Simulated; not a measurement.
In PBE+D3(BJ) (plane waves, PAW), PtSe$_{2}$ in the CdI2 type structure (P-3m1) relaxes to a = 3.773 Å, c = 4.816 Å. Se has 3 nearest neighbours from 2.53 Å (trigonal pyramidal); Pt has 6 nearest neighbours from 2.53 Å (octahedral). Its formation energy from the elements is -0.38 eV/atom, with no fitted shifts.

Electronic character: metallic (no gap). Gap from PBE+D3(BJ) with spin–orbit coupling: none (metallic).

An equation-of-state fit gives a bulk modulus of 54.6 GPa. The relaxed-ion elastic constants in GPa are C11 = 190, C12 = 61.2, C13 = 42.8, C14 = -24.3, C33 = 63.1, C44 = 44.1. The elastic constants imply a Debye temperature near 256 K. The highest mode at Γ lies at 215 cm⁻¹. Bader charges are Se -0.03, Pt +0.07 e.

Measured, for comparison: gap (eV) 0.00 [semimetal, ARPES; temperature not stated; as given in Two-dimensional noble-metal chalcogenides and phosphochalcogenides, Angew. Chem. Int. Ed. (2020), anie201914886, PMC7463173] against 0.00 (0.00 with spin–orbit coupling); a (Å) 3.727 [temperature not stated; as given in Torbjörn Björkman, The Journal of Chemical Physics (2014), arXiv:1406.2436] against 3.773; c (Å) 5.074 [temperature not stated; as given in Torbjörn Björkman, The Journal of Chemical Physics (2014), arXiv:1406.2436] against 4.816. The calculation is for a static lattice.

The PBE+D3(BJ) relaxation kept the symmetry of its start; of distortions, only those at the zone centre were tested. The run is not spin-polarised. As this level gives no gap, shear constants depend on the k-mesh and smearing (Fermi–Dirac, 0.1 eV here). As this level gives no gap, phonon frequencies hold no LO–TO term and depend on the k-mesh and smearing (Fermi–Dirac, 0.1 eV here). The references are the lowest solids computed at this level, not always the standard phases. Spin–orbit coupling is left out wherever it is not named.

Potentials: the later of the program's two PAW sets.
